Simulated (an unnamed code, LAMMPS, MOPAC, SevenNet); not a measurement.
**Ladder of methods for the elastic constant C12 of 3C-SiC**

Reference value: 142 GPa (measured, temperature not stated, not corrected to a static lattice; as tabulated in Råsander and Moram (2015), arXiv:1505.02379).

Task: What do Tersoff SiC.tersoff, PM7 semi-empirical Hartree-Fock (MOPAC), SevenNet-0, LDA, PBE, PBEsol, r²SCAN, HSE06, PBE0 give, and how far is each from the reference?

Result: 
| level (code) | value (GPa) | cell (Å³/atom) | difference (%) |
|---|---|---|---|
| Tersoff SiC.tersoff (LAMMPS) | 118 | 10.09 | -16.9 |
| PM7 semi-empirical Hartree-Fock (MOPAC) | 203 | 11.25 | +43 |
| SevenNet-0 | 157 | 10.49 | +10.6 |
| LDA (unnamed code) | 143 | 10.14 | +0.7 |
| PBE (unnamed code) | 127 | 10.50 | -10.6 |
| PBEsol (unnamed code) | 138 | 10.34 | -2.8 |
| r²SCAN (unnamed code) | 134 | 10.33 | -5.6 |
| HSE06 (unnamed code) | 141 | 10.28 | -0.7 |
| PBE0 (unnamed code) | 141 | 10.27 | -0.7 |

The reference's temperature isn't stated, so close values are not ranked against it. Off by more than 25 %, or 35 % on the side where a correction would as a rule narrow the miss (bounds picked here): PM7 semi-empirical Hartree-Fock (MOPAC) (+43 %).

The reference isn't brought to a static lattice, while the calculations are for one, so the differences are not the levels' errors alone.  PM7 semi-empirical Hartree-Fock (MOPAC): the method was fitted mainly to molecules. PM7 semi-empirical Hartree-Fock (MOPAC): the run uses a supercell at the zone centre in place of a k mesh. Each level is taken at its own relaxed cell. Cutoffs and k meshes differ between the levels. The unnamed code's density-functional and Hartree–Fock values are scalar-relativistic unless marked +SOC, with PAW data made under PBE.

Empirical potentials (Tersoff SiC.tersoff) are fitted to chosen data: where that held the value shown, agreement is built in, and what lay outside the fit can be far off. Machine-learned potentials (SevenNet-0) are trained on DFT data: a solid inside that data is no test of them.

Differences are worked out from the printed values.

The unnamed code is a first-principles code.
